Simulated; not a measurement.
Property card for Sc

Sc:
```yaml
crystal:
  lattice:
    - [3.27723, 0.00000, 0.00000]
    - [-1.63862, 2.83817, 0.00000]
    - [0.00000, 0.00000, 5.08212]
  atoms:
    - { symbol: Sc, position: [0.33333, 0.66667, 0.25000] }
    - { symbol: Sc, position: [0.66667, 0.33333, 0.75000] }
```

Space group P6_3/mmc (No. 194), hcp (Mg type); conventional cell a = 3.277 Å, b = 3.277 Å, c = 5.082 Å, α = 90.00°, β = 90.00°, γ = 120.00°.

Method: PBEsol in a plane-wave PAW code. Geometry: relaxed at this level of theory. Other levels are named where they apply.

### Cell and energy

```json
{
  "volume_per_atom": "23.64 Å³",
  "density": "3.16 g/cm³"
}
```

### Electronic structure

```json
{
 "electronic_character": "metallic (no gap)",
 "Density of states at the Fermi level": "2.0 states/eV per atom (mean over ±0.08 eV)"
}
```

### Magnetism

```json
{
  "magnetic_order": "non-magnetic (starting moments vanished)"
}
```

### Mechanics

```json
{
 "Bulk modulus (Birch–Murnaghan fit)": "57.1 GPa",
 "Pressure derivative B′": "3.3",
 "Elastic constants (relaxed ions, GPa)": "C11 = 105, C12 = 39.4, C13 = 30.6, C33 = 105, C44 = 32.7",
 "mechanical_stability": "stable (all eigenvalues of C positive)",
 "hill_bulk_and_shear_moduli": "57.3 and 33.8 GPa",
 "Young's modulus": "84.8 GPa",
 "Poisson's ratio": "0.25",
 "debye_temperature_from_the_elastic_constants": "377 K"
}
```

### Phonons

```json
{
  "highest_zone_centre_frequency": "232 cm⁻¹",
  "zone_centre_stability": "no imaginary mode at Γ"
}
```

Measured values beside these (the calculation is for a static lattice, so differences also hold thermal and zero-point effects unless the basis says static lattice):

| quantity | measured | PBEsol | basis and source |
|---|---|---|---|
| V (Å³/atom) | 24.77 | 23.64 | static lattice; 0 K; as given in K. Lejaeghere, V. Van Speybroeck, G. Van Oost et al., Critical reviews in solid state and materials sciences (2013), arXiv:1204.2733 |
| B₀ (GPa) | 55.6 | 57.1 | static lattice; 0 K; zero-point energy and finite temperature contributions removed; sources disagree; as given in Vázquez-Parga, Fernández-Martínez, Viñes, J. Chem. Theory Comput. (2023), doi:10.1021/acs.jctc.3c00612 |
| C11 (GPa) | 99.0 | 105 | temperature not stated; as given in Michael J. Mehl, Dimitrios A. Papaconstantopoulos, Physical review. B, Condensed matter (1996), arXiv:mtrl-th/9602003 |
| C13 (GPa) | 29.0 | 30.6 | temperature not stated; as given in Michael J. Mehl, Dimitrios A. Papaconstantopoulos, Physical review. B, Condensed matter (1996), arXiv:mtrl-th/9602003 |
| C33 (GPa) | 107 | 105 | temperature not stated; as given in Michael J. Mehl, Dimitrios A. Papaconstantopoulos, Physical review. B, Condensed matter (1996), arXiv:mtrl-th/9602003 |
| C44 (GPa) | 28.0 | 32.7 | temperature not stated; as given in Michael J. Mehl, Dimitrios A. Papaconstantopoulos, Physical review. B, Condensed matter (1996), arXiv:mtrl-th/9602003 |

The PBEsol relaxation kept the symmetry of its start. The workflow began spin-polarised and lost its moments. As this level gives no gap, shear constants depend on the k-mesh and smearing (Fermi–Dirac, 0.1 eV here). As this level gives no gap, phonon frequencies hold no LO–TO term and depend on the k-mesh and smearing (Fermi–Dirac, 0.1 eV here). Axis ratios of metals converge slowly with the k-mesh, so a and c are less sure than the volume. On the denser mesh and wider smearing of the elastic run this cell carries a stress of 0.4 GPa.

Potentials: the earlier of the program's two PAW sets. The files were generated under PBE; for other functionals the program regenerates the frozen cores, and for LDA and PBEsol the local potential too.
